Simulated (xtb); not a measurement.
xtb input (GFN2-xTB):

```bash
xtb mol.xyz --gfn 2 --ohess tight --chrg -1 --uhf 0
```
mol.xyz:
```
8

C      0.83379869    -0.36163112     0.09709261
C     -0.31360159     0.57224622     0.12012880
O     -1.51975276    -0.18732483     0.12244767
H     -2.29102145     0.39836608     0.13294614
H     -0.22837949     1.26601814    -0.77422912
H      1.77692702     0.23431153     0.08011772
H      0.79171579    -0.95860779     0.99981918
H      0.85885890    -0.97694001    -0.81073854
```

Output:

```
           -------------------------------------------------
          |                Calculation Setup                |
           -------------------------------------------------

           -------------------------------------------------
          |                 G F N 2 - x T B                 |
           -------------------------------------------------

        Reference                      10.1021/acs.jctc.8b01176
      * Hamiltonian:
        H0-scaling (s, p, d)           1.850000    2.230000    2.230000
        zeta-weighting                 0.500000
      * Dispersion:
        s8                             2.700000
        a1                             0.520000
        a2                             5.000000
        s9                             5.000000
      * Repulsion:
        kExp                           1.500000    1.000000
        rExp                           1.000000
      * Coulomb:
        alpha                          2.000000
        third order                    shell-resolved
        anisotropic                    true
        a3                             3.000000
        a5                             4.000000
        cn-shift                       1.200000
        cn-exp                         4.000000
        max-rad                        5.000000

          ...................................................
          :                      SETUP                      :
          :.................................................:
          :  # basis functions                  17          :
          :  # atomic orbitals                  17          :
          :  # shells                           11          :
          :  # electrons                        20          :
          :  max. iterations                   250          :
          :  Hamiltonian                  GFN2-xTB          :
          :  restarted?                      false          :
          :  GBSA solvation                  false          :
          :  PC potential                    false          :
          :  electronic temp.          300.0000000     K    :
          :  accuracy                    1.0000000          :
          :  -> integral cutoff          0.2500000E+02      :
          :  -> integral neglect         0.1000000E-07      :
          :  -> SCF convergence          0.1000000E-05 Eh   :
          :  -> wf. convergence          0.1000000E-03 e    :
          :  Broyden damping             0.4000000          :
          :  net charge                         -1          :
          :  unpaired electrons                  0          :
          ...................................................

 iter      E             dE          RMSdq      gap      omega  full diag
   1    -11.0121108 -0.110121E+02  0.498E+00    8.71       0.0  T
   2    -11.0524799 -0.403691E-01  0.280E+00    8.21       1.0  T
   3    -11.0531934 -0.713462E-03  0.124E+00    8.25       1.0  T
   4    -11.0533869 -0.193578E-03  0.154E-01    8.17       1.0  T
   5    -11.0533934 -0.647583E-05  0.612E-02    8.18       1.0  T
   6    -11.0533945 -0.112154E-05  0.110E-02    8.19       3.2  T
[...]

      molecular mass/u    :       45.0605805
   center of mass at/Å    :       -0.4370735       0.1704591      -0.0584317
  moments of inertia/u·Å² :        0.1410736E+02   0.5510006E+02   0.6282868E+02
rotational constants/cm⁻¹ :        0.1194953E+01   0.3059458E+00   0.2683111E+00

 * 4 selected distances

     #   Z          #   Z                                           value/Å
     3   8 O        4   1 H                                       0.9620628 (min)
     1   6 C        6   1 H                                       1.0983747
     1   6 C        7   1 H                                       1.1016025
     1   6 C        8   1 H                                       1.1139760 (max)

 * 2 distinct bonds (by element types)

   Z      Z             #   av. dist./Å        max./Å        min./Å
   1 H    6 C           3     1.1046511     1.1139760     1.0983747
   1 H    8 O           1     0.9620628     0.9620628     0.9620628

           -------------------------------------------------
          |               Frequency Printout                |
           -------------------------------------------------
 projected vibrational frequencies (cm⁻¹)
eigval :       -0.00    -0.00    -0.00    -0.00     0.00     0.00
eigval :      213.02   235.19   389.11   787.60   867.71   906.13
eigval :     1011.85  1056.12  1240.41  1319.97  1379.06  1522.39
Molecule has no symmetry elements
It seems to be the C1 point group
eigval :     1542.96  2490.44  2633.64  2843.21  2892.16  3569.99
 reduced masses (amu)
   1:  7.82   2: 13.63   3: 10.39   4: 11.92   5: 12.38   6:  9.63   7:  1.70   8:  2.75
   9: 10.40  10: 10.37  11:  5.89  12:  7.03  13:  4.41  14:  5.24  15:  4.41  16:  2.55
  17:  2.78  18:  1.64  19:  1.65  20:  1.74  21:  1.71  22:  1.72  23:  1.54  24:  1.89
 IR intensities (km·mol⁻¹)
   1:  2.53   2:  7.80   3: 22.17   4: 16.67   5: 27.00   6:  9.37   7: 53.32   8: 50.07
   9:  2.85  10: 55.89  11: 31.83  12: 42.47  13: 18.16  14:  5.11  15: 15.20  16: 84.59
  17: 50.90  18: 13.33  19: 16.62  20:546.10  21:398.18  22:224.17  23:184.64  24: 32.03
 Raman intensities (Ä⁴*amu⁻¹)
   1:  0.00   2:  0.00   3:  0.00   4:  0.00   5:  0.00   6:  0.00   7:  0.00   8:  0.00
   9:  0.00  10:  0.00  11:  0.00  12:  0.00  13:  0.00  14:  0.00  15:  0.00  16:  0.00
  17:  0.00  18:  0.00  19:  0.00  20:  0.00  21:  0.00  22:  0.00  23:  0.00  24:  0.00
 output can be read by thermo (or use thermo option).
 writing <g98.out> molden fake output.
 recommended (thermochemical) frequency scaling factor: 1.0
           -------------------------------------------------
          |             Thermodynamic Functions             |
           -------------------------------------------------

c1  symmetry found (for desy threshold:  0.10E+00) used in thermo

          ...................................................
          :                      SETUP                      :
          :.................................................:
          :  # frequencies                          18      :
          :  # imaginary freq.                       0      :
          :  linear?                             false      :
          :  only rotor calc.                    false      :
          :  symmetry                               c1      :
          :  rotational number                       1      :
          :  scaling factor                  1.0000000      :
          :  rotor cutoff                   50.0000000 cm⁻¹ :
          :  imag. cutoff                  -20.0000000 cm⁻¹ :
          :.................................................:

    mode    ω/cm⁻¹     T·S(HO)/kcal·mol⁻¹    T·S(FR)/kcal·mol⁻¹   T·S(vib)
   ------------------------------------------------------------------------
       1    213.02    -0.60156 ( 99.70%)    -0.62666 (  0.30%)    -0.60163
       2    235.19    -0.54829 ( 99.80%)    -0.59737 (  0.20%)    -0.54839
   ------------------------------------------------------------------------

   temp. (K)  partition function   enthalpy   heat capacity  entropy
                                   cal/mol     cal/K/mol   cal/K/mol   J/K/mol
 298.15  VIB   2.91                 1048.162      8.060      5.638
         ROT  0.169E+05              888.752      2.981     22.325
         INT  0.491E+05             1936.914     11.040     27.963
         TR   0.293E+27             1481.254      4.968     37.325
         TOT                        3418.1684    16.0086    65.2877   273.1637

       T/K    H(0)-H(T)+PV         H(T)/Eh          T*S/Eh         G(T)/Eh
   ------------------------------------------------------------------------
    298.15    0.544720E-02    0.667320E-01    0.310203E-01    0.357117E-01
   ------------------------------------------------------------------------

         :::::::::::::::::::::::::::::::::::::::::::::::::::::
         ::                  THERMODYNAMIC                  ::
         :::::::::::::::::::::::::::::::::::::::::::::::::::::
         :: total free energy         -10.935282318434 Eh   ::
         ::.................................................::
         :: total energy              -10.970994061414 Eh   ::
         :: zero point energy           0.061284839279 Eh   ::
         :: G(RRHO) w/o ZPVE           -0.025573096299 Eh   ::
         :: G(RRHO) contrib.            0.035711742980 Eh   ::
         :::::::::::::::::::::::::::::::::::::::::::::::::::::

optimized geometry written to: xtbopt.xyz

           -------------------------------------------------
Note: The following floating-point exceptions are signalling: IEEE_UNDERFLOW_FLAG IEEE_DENORMAL
normal termination of xtb
          | TOTAL ENERGY              -10.970994061414 Eh   |
          | TOTAL ENTHALPY            -10.904262024119 Eh   |
          | TOTAL FREE ENERGY         -10.935282318434 Eh   |
          | GRADIENT NORM               0.000060472313 Eh/α |
          | HOMO-LUMO GAP               7.841226247150 eV   |
           -------------------------------------------------

------------------------------------------------------------------------
------------------------------------------------------------------------
 total:
 SCF:
 ANC optimizer:
 analytical hessian:
```
